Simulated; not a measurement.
# MgSiH (doublet): one geometry, many settings at a displaced geometry (v2), part 2 of 2

Gaussian basis; the settings change from run to run.

## Step 7: CCSDT on UHF/6-31G

in.yaml reads:

```yaml
crystal:
  periodic: [false, false, false]
  atoms:
    - {symbol: Si, position_ang: [0.084376, 0.005225, 2.305308]}
    - {symbol: Mg, position_ang: [-0.080498, 0.013599, -0.293694]}
    - {symbol: H, position_ang: [-0.003878, -0.018825, -2.011614]}
basis:
  gaussian: {orbitals: 6-31G}
magnetization: {spin_polarized: true, initial_magnetization: 1}
correlation: {method: ccsdt, electrons: outside_noble_gas}
accuracy: high
```

Command:

```sh
$ dft run in.yaml --threads 1 --pin off --events-out ev --progress --plain --max-ram 2393MiB
```

Log:

```text
Functional definition: HF
  name "HF"
  cite "Fock, Z. Phys. 61, 126 (1930) doi:10.1007/BF01340294"
  parent pbe
  exchange = exact_x
  correlation = 0
574 factors; integrals over basis functions are off by at most 2.8e-9 eV
mean field evaluation 1: about -13305.1318 eV, gradient 5.8e0 eV
mean field evaluation 2: about -13305.1670 eV, gradient 5.8e0 eV
mean field evaluation 4: about -13305.8536 eV, gradient 4.8e-1 eV
mean field evaluation 8: about -13305.8604 eV, gradient 5.1e-2 eV
mean field evaluation 16: about -13306.0409 eV, gradient 1.2e-2 eV
mean field evaluation 32: about -13305.8607 eV, gradient 3.0e-2 eV
mean field evaluation 64: about -13306.0332 eV, gradient 1.4e-1 eV
mean field evaluation 96: about -13306.0405 eV, gradient 4.6e-2 eV
mean field evaluation 128: about -13305.5863 eV, gradient 2.2e-8 eV
mean field evaluation 160: about -13306.0379 eV, gradient 6.7e-2 eV
mean field evaluation 192: about -13306.0390 eV, gradient 6.5e-2 eV
mean field evaluation 224: about -13306.0398 eV, gradient 1.0e-2 eV
mean field evaluation 256: about -13306.0353 eV, gradient 1.1e-2 eV
mean field evaluation 288: about -13305.2352 eV, gradient 2.9e0 eV
mean field evaluation 320: about -13306.0262 eV, gradient 6.7e-1 eV
mean field evaluation 352: about -13305.5749 eV, gradient 7.3e-1 eV
mean field evaluation 384: about -13305.5863 eV, gradient 3.3e-3 eV
mean field evaluation 416: about -13305.1386 eV, gradient 1.3e0 eV
mean field evaluation 448: about -13306.0365 eV, gradient 3.8e-2 eV
mean field evaluation 480: about -13306.0409 eV, gradient 1.2e-3 eV
mean field evaluation 512: about -13306.0357 eV, gradient 1.1e-2 eV
mean field evaluation 544: about -13306.0409 eV, gradient 5.6e-3 eV
mean field evaluation 576: about -13306.0254 eV, gradient 2.8e-1 eV
mean field evaluation 608: about -13305.5856 eV, gradient 1.1e-1 eV
mean field evaluation 640: about -13304.6663 eV, gradient 1.1e-3 eV
mean field evaluation 672: about -13303.3427 eV, gradient 4.2e0 eV
mean field evaluation 704: about -13305.8602 eV, gradient 6.5e-3 eV
mean field evaluation 736: about -13305.5863 eV, gradient 3.0e-4 eV
mean field evaluation 768: about -13304.6567 eV, gradient 3.9e-1 eV
mean field evaluation 800: about -13303.2394 eV, gradient 4.9e-4 eV
mean field evaluation 832: about -13305.5863 eV, gradient 2.1e-3 eV
mean field evaluation 864: about -13305.4910 eV, gradient 1.2e0 eV
mean field evaluation 896: about -13304.6455 eV, gradient 4.4e-1 eV
mean field evaluation 928: about -13303.2394 eV, gradient 4.3e-3 eV
mean field evaluation 960: about -13303.2392 eV, gradient 6.1e-4 eV
mean field evaluation 992: about -13305.0617 eV, gradient 3.3e0 eV
mean field evaluation 1024: about -13306.0344 eV, gradient 1.3e-1 eV
mean field evaluation 1056: about -13305.5863 eV, gradient 1.2e-3 eV
mean field evaluation 1088: about -13304.6656 eV, gradient 3.9e-3 eV
mean field evaluation 1120: about -13303.2959 eV, gradient 4.7e0 eV
mean field evaluation 1152: about -13305.5687 eV, gradient 8.0e-1 eV
mean field evaluation 1184: about -13305.8609 eV, gradient 1.0e-1 eV
mean field evaluation 1216: about -13305.8601 eV, gradient 2.4e-2 eV
mean field evaluation 1248: about -13306.0409 eV, gradient 4.4e-3 eV
mean field evaluation 1280: about -13305.8602 eV, gradient 7.2e-3 eV
mean field evaluation 1312: about -13304.8320 eV, gradient 4.9e0 eV
mean field evaluation 1344: about -13304.6660 eV, gradient 6.0e-2 eV
mean field evaluation 1376: about -13304.6663 eV, gradient 2.6e-3 eV
mean field evaluation 1408: about -13300.8587 eV, gradient 8.1e0 eV
mean field evaluation 1440: about -13305.5429 eV, gradient 1.4e-1 eV
mean field -13306.04088920 eV, -488.9879835196 hartree, gradient 2.7e-8 eV, S^2 1.385695; 30 other end points of the search recorded, 0 dependent functions left out
determinant -13306.04088920 eV, -488.9879835196 hartree, with singles and doubles -13307.66122317 eV, -489.0475296946 hartree
determinant -13306.03483092 eV, -488.9877608820 hartree, with singles and doubles -13307.65868515 eV, -489.0474364244 hartree
determinant -13305.86021045 eV, -488.9813436982 hartree, with singles and doubles -13307.61393544 eV, -489.0457919028 hartree
determinant -13305.66224780 eV, -488.9740687048 hartree, with singles and doubles -13307.45984217 eV, -489.0401290796 hartree
determinant -13305.58630317 eV, -488.9712777912 hartree, with singles and doubles -13307.53393489 eV, -489.0428519366 hartree
determinant -13305.58609416 eV, -488.9712701101 hartree, with singles and doubles -13307.53301995 eV, -489.0428183134 hartree
determinant -13305.58605252 eV, -488.9712685801 hartree, with singles and doubles -13307.53284144 eV, -489.0428117530 hartree
determinant -13304.66628263 eV, -488.9374676598 hartree, with singles and doubles -13306.44670253 eV, -489.0028968844 hartree
determinant -13304.66559192 eV, -488.9374422767 hartree, with singles and doubles -13306.44471836 eV, -489.0028239674 hartree
determinant -13303.23937780 eV, -488.8850298746 hartree, with singles and doubles -13305.06108534 eV, -488.9519763920 hartree
determinant -13303.23919298 eV, -488.8850230827 hartree, with singles and doubles -13305.06154497 eV, -488.9519932832 hartree
determinant -13306.04088920 eV, -488.9879835196 hartree, with singles and doubles -13307.72922731 eV, -489.0500288007 hartree
determinant -13306.03483092 eV, -488.9877608820 hartree, with singles and doubles -13307.72860145 eV, -489.0500058010 hartree
determinant -13305.86021045 eV, -488.9813436982 hartree, with singles and doubles -13307.61402765 eV, -489.0457952912 hartree
determinant -13305.66224780 eV, -488.9740687048 hartree, with singles and doubles -13307.55329682 eV, -489.0435634747 hartree
determinant -13305.58630317 eV, -488.9712777912 hartree, with singles and doubles -13307.64537117 eV, -489.0469471444 hartree
determinant -13305.58609416 eV, -488.9712701101 hartree, with singles and doubles -13307.64657055 eV, -489.0469912207 hartree
determinant -13305.58605252 eV, -488.9712685801 hartree, with singles and doubles -13307.64678071 eV, -489.0469989443 hartree
determinant -13305.86052914 eV, -488.9813554098 hartree, with singles and doubles -13307.61432646 eV, -489.0458062725 hartree
10 core orbitals not correlated: weight in the atoms' cores, before any rotation towards them, 1.000 or more for the frozen orbitals, at most 0.000 for the correlated occupied ones
reference -13306.04088920 eV, -488.9879835196 hartree; 4, 3 occupied and 14, 15 virtual orbitals, 574 factors
second order -1.03742645 eV of doubles, -0.00000000 eV of singles
cycle   1  -1.34447328 eV  change   -3.1e-1 eV  update   6.9e-2
cycle   2  -1.58015971 eV  change   -2.4e-1 eV  update   4.1e-2
cycle   3  -1.62870220 eV  change   -4.9e-2 eV  update   2.4e-2
cycle   4  -1.65166462 eV  change   -2.3e-2 eV  update   1.8e-2
cycle   5  -1.66830655 eV  change   -1.7e-2 eV  update   1.6e-2
cycle   6  -1.67843491 eV  change   -1.0e-2 eV  update   1.5e-2
cycle   7  -1.68707750 eV  change   -8.6e-3 eV  update   1.4e-2
cycle   8  -1.69044827 eV  change   -3.4e-3 eV  update   1.4e-2
cycle   9  -1.69393229 eV  change   -3.5e-3 eV  update   1.4e-2
cycle  10  -1.68695070 eV  change    7.0e-3 eV  update   1.4e-2
cycle  11  -1.65567729 eV  change    3.1e-2 eV  update   1.4e-2
cycle  12  -1.64123912 eV  change    1.4e-2 eV  update   1.1e-2
cycle  13  -1.64231367 eV  change   -1.1e-3 eV  update   1.0e-2
cycle  14  -1.64015751 eV  change    2.2e-3 eV  update   8.7e-3
cycle  15  -1.63036780 eV  change    9.8e-3 eV  update   6.2e-3
cycle  16  -1.61856820 eV  change    1.2e-2 eV  update   4.5e-3
cycle  17  -1.62006718 eV  change   -1.5e-3 eV  update   3.3e-3
cycle  18  -1.61917578 eV  change    8.9e-4 eV  update   2.5e-3
cycle  19  -1.61840764 eV  change    7.7e-4 eV  update   9.5e-4
cycle  20  -1.61887117 eV  change   -4.6e-4 eV  update   6.3e-4
cycle  21  -1.61859444 eV  change    2.8e-4 eV  update   5.4e-4
cycle  22  -1.61829306 eV  change    3.0e-4 eV  update   2.0e-4
cycle  23  -1.61842140 eV  change   -1.3e-4 eV  update   1.6e-4
cycle  24  -1.61848569 eV  change   -6.4e-5 eV  update   9.2e-5
cycle  25  -1.61855829 eV  change   -7.3e-5 eV  update   6.8e-5
cycle  26  -1.61852650 eV  change    3.2e-5 eV  update   5.0e-5
cycle  27  -1.61843493 eV  change    9.2e-5 eV  update   3.1e-5
cycle  28  -1.61840778 eV  change    2.7e-5 eV  update   1.6e-5
cycle  29  -1.61839315 eV  change    1.5e-5 eV  update   1.0e-5
cycle  30  -1.61839008 eV  change    3.1e-6 eV  update   5.7e-6
cycle  31  -1.61838534 eV  change    4.7e-6 eV  update   4.3e-6
cycle  32  -1.61838308 eV  change    2.3e-6 eV  update   2.7e-6
cycle  33  -1.61838076 eV  change    2.3e-6 eV  update   2.1e-6
cycle  34  -1.61837948 eV  change    1.3e-6 eV  update   1.7e-6
cycle  35  -1.61837755 eV  change    1.9e-6 eV  update   1.2e-6
cycle  36  -1.61837641 eV  change    1.1e-6 eV  update   8.4e-7
cycle  37  -1.61837486 eV  change    1.6e-6 eV  update   6.4e-7
cycle  38  -1.61837413 eV  change    7.2e-7 eV  update   4.8e-7
cycle  39  -1.61837386 eV  change    2.7e-7 eV  update   3.9e-7
cycle  40  -1.61837366 eV  change    2.0e-7 eV  update   3.0e-7
cycle  41  -1.61837369 eV  change   -2.4e-8 eV  update   2.1e-7
cycle  42  -1.61837361 eV  change    7.6e-8 eV  update   1.2e-7
cycle  43  -1.61837361 eV  change  -3.6e-10 eV  update   7.5e-8
cycle  44  -1.61837362 eV  change   -1.4e-8 eV  update   5.2e-8
cycle  45  -1.61837365 eV  change   -2.8e-8 eV  update   3.3e-8
cycle  46  -1.61837368 eV  change   -2.7e-8 eV  update   2.3e-8
cycle  47  -1.61837369 eV  change   -9.5e-9 eV  update   1.8e-8
cycle  48  -1.61837369 eV  change   8.9e-10 eV  update   1.5e-8
cycle  49  -1.61837369 eV  change   -1.0e-9 eV  update   1.4e-8
cycle  50  -1.61837369 eV  change   -1.1e-9 eV  update   1.4e-8
cycle  51  -1.61837369 eV  change   7.4e-10 eV  update   1.4e-8
cycle  52  -1.61837369 eV  change  -6.2e-10 eV  update   1.4e-8
cycle  53  -1.61837369 eV  change   5.5e-11 eV  update   1.4e-8
cycle  54  -1.61837369 eV  change   4.3e-10 eV  update   1.4e-8
cycle  55  -1.61837369 eV  change   -3.2e-9 eV  update   1.4e-8
cycle  56  -1.61837368 eV  change    1.2e-8 eV  update   1.4e-8
cycle  57  -1.61837367 eV  change    7.3e-9 eV  update   1.3e-8
cycle  58  -1.61837367 eV  change    2.3e-9 eV  update   1.3e-8
cycle  59  -1.61837366 eV  change    4.7e-9 eV  update   1.3e-8
cycle  60  -1.61837366 eV  change    5.8e-9 eV  update   1.2e-8
cycle  61  -1.61837365 eV  change    6.8e-9 eV  update   1.1e-8
cycle  62  -1.61837364 eV  change    7.7e-9 eV  update   1.0e-8
cycle  63  -1.61837364 eV  change    1.6e-9 eV  update   8.4e-9
cycle  64  -1.61837364 eV  change    3.7e-9 eV  update   6.6e-9
cycle  65  -1.61837364 eV  change    3.6e-9 eV  update   4.8e-9
cycle  66  -1.61837364 eV  change  -1.2e-10 eV  update   3.2e-9
cycle  67  -1.61837364 eV  change   -1.9e-9 eV  update   1.6e-9
cycle  68  -1.61837364 eV  change   -1.8e-9 eV  update   1.0e-9
cycle  69  -1.61837364 eV  change  -9.9e-10 eV  update  5.8e-10
cycle  70  -1.61837364 eV  change  -2.6e-10 eV  update  3.5e-10
the amplitudes ended above the screening CCSD energy; trying again from the screening CCSD amplitudes
cycle   1  -1.68833927 eV  change   -1.2e-6 eV  update   6.0e-2
cycle   2  -1.71305004 eV  change   -2.5e-2 eV  update   3.2e-2
cycle   3  -1.71550574 eV  change   -2.5e-3 eV  update   2.4e-2
cycle   4  -1.70956824 eV  change    5.9e-3 eV  update   2.3e-2
cycle   5  -1.73305867 eV  change   -2.3e-2 eV  update   2.4e-2
cycle   6  -1.74852102 eV  change   -1.5e-2 eV  update   2.2e-2
cycle   7  -1.76430259 eV  change   -1.6e-2 eV  update   2.3e-2
cycle   8  -1.77208622 eV  change   -7.8e-3 eV  update   1.9e-2
cycle   9  -1.77607150 eV  change   -4.0e-3 eV  update   2.2e-2
cycle  10  -1.77072852 eV  change    5.3e-3 eV  update   2.2e-2
cycle  11  -1.76818260 eV  change    2.5e-3 eV  update   2.3e-2
cycle  12  -1.77540972 eV  change   -7.2e-3 eV  update   2.3e-2
cycle  13  -1.83256412 eV  change   -5.7e-2 eV  update   2.1e-2
cycle  14  -1.83645510 eV  change   -3.9e-3 eV  update   1.7e-2
cycle  15  -1.81569682 eV  change    2.1e-2 eV  update   1.7e-2
cycle  16  -1.85688197 eV  change   -4.1e-2 eV  update   1.9e-2
cycle  17  -1.87242918 eV  change   -1.6e-2 eV  update   1.5e-2
cycle  18  -2.00502074 eV  change   -1.3e-1 eV  update   1.3e-2
cycle  19  -1.97075645 eV  change    3.4e-2 eV  update   5.3e-2
cycle  20  -1.90961083 eV  change    6.1e-2 eV  update   2.1e-2
cycle  21  -1.96760162 eV  change   -5.8e-2 eV  update   1.6e-2
cycle  22  -1.96009225 eV  change    7.5e-3 eV  update   9.3e-3
cycle  23  -1.96063651 eV  change   -5.4e-4 eV  update   2.3e-3
cycle  24  -1.96493333 eV  change   -4.3e-3 eV  update   1.5e-3
cycle  25  -1.96044984 eV  change    4.5e-3 eV  update   2.2e-3
cycle  26  -1.96161713 eV  change   -1.2e-3 eV  update   1.1e-3
cycle  27  -1.96163546 eV  change   -1.8e-5 eV  update   3.0e-4
cycle  28  -1.96135881 eV  change    2.8e-4 eV  update   1.6e-4
cycle  29  -1.96154966 eV  change   -1.9e-4 eV  update   1.5e-4
cycle  30  -1.96150369 eV  change    4.6e-5 eV  update   7.5e-5
cycle  31  -1.96153331 eV  change   -3.0e-5 eV  update   3.1e-5
cycle  32  -1.96154805 eV  change   -1.5e-5 eV  update   1.7e-5
cycle  33  -1.96155016 eV  change   -2.1e-6 eV  update   8.7e-6
cycle  34  -1.96154962 eV  change    5.4e-7 eV  update   4.3e-6
cycle  35  -1.96154842 eV  change    1.2e-6 eV  update   2.7e-6
cycle  36  -1.96154756 eV  change    8.5e-7 eV  update   1.8e-6
cycle  37  -1.96154765 eV  change   -8.8e-8 eV  update   1.0e-6
cycle  38  -1.96154749 eV  change    1.6e-7 eV  update   7.8e-7
cycle  39  -1.96154752 eV  change   -2.7e-8 eV  update   5.5e-7
cycle  40  -1.96154762 eV  change   -1.0e-7 eV  update   3.4e-7
cycle  41  -1.96154784 eV  change   -2.2e-7 eV  update   2.7e-7
cycle  42  -1.96154814 eV  change   -3.0e-7 eV  update   1.9e-7
cycle  43  -1.96154832 eV  change   -1.8e-7 eV  update   1.3e-7
cycle  44  -1.96154846 eV  change   -1.3e-7 eV  update   9.1e-8
cycle  45  -1.96154853 eV  change   -7.0e-8 eV  update   5.5e-8
cycle  46  -1.96154856 eV  change   -3.5e-8 eV  update   3.5e-8
cycle  47  -1.96154858 eV  change   -2.2e-8 eV  update   2.2e-8
cycle  48  -1.96154859 eV  change   -9.8e-9 eV  update   1.5e-8
cycle  49  -1.96154860 eV  change   -8.9e-9 eV  update   1.3e-8
cycle  50  -1.96154861 eV  change   -9.0e-9 eV  update   1.0e-8
cycle  51  -1.96154862 eV  change   -6.7e-9 eV  update   7.9e-9
cycle  52  -1.96154862 eV  change   -5.2e-9 eV  update   6.3e-9
cycle  53  -1.96154863 eV  change   -6.5e-9 eV  update   4.7e-9
cycle  54  -1.96154863 eV  change   -3.6e-9 eV  update   3.2e-9
cycle  55  -1.96154864 eV  change   -1.4e-9 eV  update   2.2e-9
cycle  56  -1.96154864 eV  change   -1.3e-9 eV  update   1.6e-9
cycle  57  -1.96154864 eV  change  -3.6e-10 eV  update   1.2e-9
cycle  58  -1.96154864 eV  change  -7.1e-12 eV  update  9.4e-10
cycle  59  -1.96154864 eV  change  -1.9e-11 eV  update  6.4e-10
cycle  60  -1.96154864 eV  change   5.6e-11 eV  update  4.3e-10
cycle  61  -1.96154864 eV  change   6.7e-11 eV  update  2.7e-10
WARN: the amplitudes ended 0.070 eV above the screening CCSD of this reference; a lower solution may exist
Total energy: -13307.65926284 eV, -489.0474576539 hartree
```

Wall time 13 s (1 thread of Arm Neoverse V2, shared host).

From the report: ⟨S²⟩ of the determinant 1.386 (pure doublet: 0.75); correlation -1.6184 eV; T1 0.160; largest double amplitude 0.14. The determinant of CCSDT (⟨S²⟩ 1.39) is far from a pure spin state, so its energy mixes those of several spin states; high orders of coupled cluster remove much of that, low ones don't. The report marks this result as in doubt.

## Step 8: CASCI(3,3)/6-31G

Edit in.yaml of step 7 so:

```diff
@@ -8,4 +8,5 @@
   gaussian: {orbitals: 6-31G}
-magnetization: {spin_polarized: true, initial_magnetization: 1}
-correlation: {method: ccsdt, electrons: outside_noble_gas}
+magnetization: {spin_polarized: false, initial_magnetization: 1}
+correlation: {active_space: {window: {electrons: 3, orbitals: 3}, fixed_orbitals: true}}
 accuracy: high
+output: {forces: true}
```

Same command.

Log (excerpt; [...] marks lines left out):

```text
Functional definition: HF
  name "HF"
  cite "Fock, Z. Phys. 61, 126 (1930) doi:10.1007/BF01340294"
  parent pbe
[...]
574 factors; integrals over basis functions are off by at most 2.8e-9 eV
[...]
mean field -13305.84649256 eV, -488.9808395750 hartree, gradient 3.2e-8 eV, S^2 0.750000; 9 other end points of the search recorded, 0 dependent functions left out
reference -13305.84649256 eV, -488.9808395750 hartree; 14, 13 occupied and 14, 15 virtual orbitals, 574 factors
state -13305.88901750 eV, -488.9824023374 hartree
[...]
Total energy: -13305.88901750 eV, -488.9824023374 hartree
Atom 0 at     0.084376     0.005225     2.305308 Å, force     0.009039     0.005023     0.704610 eV/Å
Atom 1 at    -0.080498     0.013599    -0.293694 Å, force     0.038671    -0.013416    -0.564700 eV/Å
Atom 2 at    -0.003878    -0.018825    -2.011614 Å, force    -0.047709     0.008393    -0.139910 eV/Å
Dipole moment:    -0.091605     0.017730    -0.103084 e Å
```

Wall time 1.4 s (1 thread of Arm Neoverse V2, shared host).

From the report: 5 determinants; active occupations 1.98, 1.00, 0.02.

## Step 9: MRCISD+Q(relaxed)(1,5)/def2-SVP

in.yaml reads:

```yaml
crystal:
  periodic: [false, false, false]
  atoms:
    - {symbol: Si, position_ang: [0.084376, 0.005225, 2.305308]}
    - {symbol: Mg, position_ang: [-0.080498, 0.013599, -0.293694]}
    - {symbol: H, position_ang: [-0.003878, -0.018825, -2.011614]}
basis:
  gaussian: {orbitals: def2-SVP}
magnetization: {spin_polarized: false, initial_magnetization: 1}
correlation: {method: fic_mrcisd_q_relaxed, electrons: outside_noble_gas, active_space: {window: {electrons: 1, orbitals: 5}}}
accuracy: high
```

Launched as before.

Log (excerpt; [...] marks lines left out):

```text
Functional definition: HF
  name "HF"
  cite "Fock, Z. Phys. 61, 126 (1930) doi:10.1007/BF01340294"
  parent pbe
[...]
676 factors; integrals over basis functions are off by at most 4.0e-9 eV
[...]
mean field -13302.46219075 eV, -488.8564687775 hartree, gradient 2.2e-8 eV, S^2 0.750000; 9 other end points of the search recorded, 0 dependent functions left out
reference -13302.46219075 eV, -488.8564687775 hartree; 14, 13 occupied and 27, 28 virtual orbitals, 676 factors
[...]
contracted CI cycle  17: correlation -3.12291290 eV, -0.1147649322 hartree, residual 6.50e-6 eV
contracted CI cycle  18: correlation -3.12291290 eV, -0.1147649322 hartree, residual 2.95e-6 eV
contracted CI cycle  19: correlation -3.12291290 eV, -0.1147649322 hartree, residual 1.05e-6 eV
state -13302.46219075 eV, -488.8564687775 hartree; corrected -13305.91907690 eV, -488.9835070002 hartree
WARN: 4 active orbitals are nearly empty or full. The corrections depend on them more than the energy does, and are more stable in an active space without them
Total energy: -13305.91907690 eV, -488.9835070002 hartree
```

It took 8 s on 1 thread of Arm Neoverse V2, shared host.

From the report: 2 determinants; active occupations 1.00, 0.00, 0.00, 0.00, 0.00. The report marks this result as in doubt.

## Step 10: CCSDT/6-31G

in.yaml reads:

```yaml
crystal:
  periodic: [false, false, false]
  atoms:
    - {symbol: Si, position_ang: [0.084376, 0.005225, 2.305308]}
    - {symbol: Mg, position_ang: [-0.080498, 0.013599, -0.293694]}
    - {symbol: H, position_ang: [-0.003878, -0.018825, -2.011614]}
basis:
  gaussian: {orbitals: 6-31G}
magnetization: {spin_polarized: true, initial_magnetization: 1}
hamiltonian: {xc: {name: B3LYP}}
correlation: {method: ccsdt, electrons: all}
```

The command is unchanged.

Log (excerpt; [...] marks lines left out):

```text
Functional definition: B3LYP
  name "B3LYP"
  cite "Stephens, Devlin, Chabalowski & Frisch, J. Phys. Chem. 98, 11623 (1994) doi:10.1021/j100096a001"
  cite "Becke, Phys. Rev. A 38, 3098 (1988) doi:10.1103/PhysRevA.38.3098"
  cite "Lee, Yang & Parr, Phys. Rev. B 37, 785 (1988) doi:10.1103/PhysRevB.37.785"
  cite "Vosko, Wilk & Nusair, Can. J. Phys. 58, 1200 (1980) doi:10.1139/p80-159"
[...]
mean field -13335.06342546 eV, -490.0545420550 hartree, gradient 3.9e-11 eV, S^2 1.082160; 11 other end points of the search recorded, 0 dependent functions left out
reference -13305.74707030 eV, -488.9771858742 hartree; 14, 13 occupied and 14, 15 virtual orbitals, 545 factors
second order -1.41362256 eV of doubles, -0.18813995 eV of singles
cycle   1  -1.86552923 eV  change   -2.7e-1 eV  update   6.4e-2
[...]
cycle   7  -2.09096406 eV  change   -5.7e-7 eV  update   2.6e-6
Total energy: -13307.83803436 eV, -489.0540273862 hartree
```

Wall time 78 s (1 thread of Arm Neoverse V2, shared host); peak memory 0.31 GiB.

From the report: ⟨S²⟩ of the determinant 1.082 (pure doublet: 0.75); correlation -2.0910 eV; T1 0.054; largest double amplitude 0.11. The orbitals are Kohn-Sham ones, so correlation energy and T1 don't compare with those on Hartree-Fock orbitals.

## Step 11: All runs side by side


| level | correlated | functions | energy (eV) | from FCI (meV) | time |
| --- | --- | --- | --- | --- | --- |
| MP2 on UHF/6-31G (relativity set) | all | 28 | -13329.7313 |  | 2.5 s |
| NEVPT4(SD)(5,3)/6-31G † | outside noble gas | 28 | -13307.4676 |  | 1.4 s |
| MRCISD+Q(relaxed)(5,4)/6-31G | all | 28 | -13307.8462 |  | 2.3 s |
| NEVPT4(SD)(1,2)/STO-3G † | outside noble gas | 19 | -13147.5506 |  | 0.64 s |
| CISD/def2-TZVP | outside noble gas | 75 | -13310.7152 |  | 12 s |
| CCSDT on UHF/6-31G † | outside noble gas | 28 | -13307.6593 | 4.4 | 13 s |
| CASCI(3,3)/6-31G |  | 28 | -13305.8890 | 1774.6 | 1.4 s |
| MRCISD+Q(relaxed)(1,5)/def2-SVP † | outside noble gas | 41 | -13305.9191 |  | 8 s |
| CCSDT/6-31G (on B3LYP orbitals) | all | 28 | -13307.8380 |  | 78 s |

## Step 12: Outcome

This closing draws on all 2 parts.

```
quantity                                  value
    runs                                      9
quickest       NEVPT4(SD)(1,2)/STO-3G †, 0.64 s
 slowest  CCSDT/6-31G (on B3LYP orbitals), 78 s
```

In words: Total energies in different bases, with other cores or another treatment of relativity can't be set against each other. CCSDT/6-31G (on B3LYP orbitals) took 122 times as long as NEVPT4(SD)(1,2)/STO-3G †; the jobs differ in more than the method. Hartree-Fock, CASSCF and CASCI lack dynamic correlation by design.
